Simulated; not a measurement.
Computed properties of Y

Y:
```
Y
1.0
    3.67639     0.00000     0.00000
   -1.83820     3.18385     0.00000
    0.00000     0.00000     5.67597
Y
2
Direct
  0.33333   0.66667   0.75000
  0.66667   0.33333   0.25000
```

Space group P6_3/mmc (No. 194), hcp (Mg type); conventional cell a = b = 3.6764 Å, c = 5.6760 Å, α = β = 90.00°, γ = 120.00°.

Method: plane-wave PAW r²SCAN+D4. Structure relaxed to zero pressure with the same functional. Other levels are named where they apply.

**Cell and energy**

| Quantity | Result |
|---|---|
| Volume per atom | 33.22 Å³ |
| Density | 4.44 g/cm³ |

**Electronic structure**

| Property | Result |
|---|---|
| Electronic character | metallic (no gap) |
| Density of states at the Fermi level | 1.9 states/eV per atom (mean over ±0.08 eV) |

Measured values beside these (the calculation is for a static lattice, so differences also hold thermal and zero-point effects unless the basis says static lattice):

| quantity | measured | r²SCAN+D4 | basis and source |
|---|---|---|---|
| V (Å³/atom) | 32.95 | 33.22 | static lattice; 0 K; as given in K. Lejaeghere, V. Van Speybroeck, G. Van Oost et al., Critical reviews in solid state and materials sciences (2013), arXiv:1204.2733 |

Symmetry was held in the r²SCAN+D4 relaxation. No spin polarisation was allowed. The pairwise dispersion correction was not fitted to metals. Axis ratios of metals converge slowly with the k-mesh, so a and c are less sure than the volume. Scalar-relativistic: spin–orbit coupling is off unless named, which matters more the heavier the elements.

Potentials: the later of the program's two PAW sets.
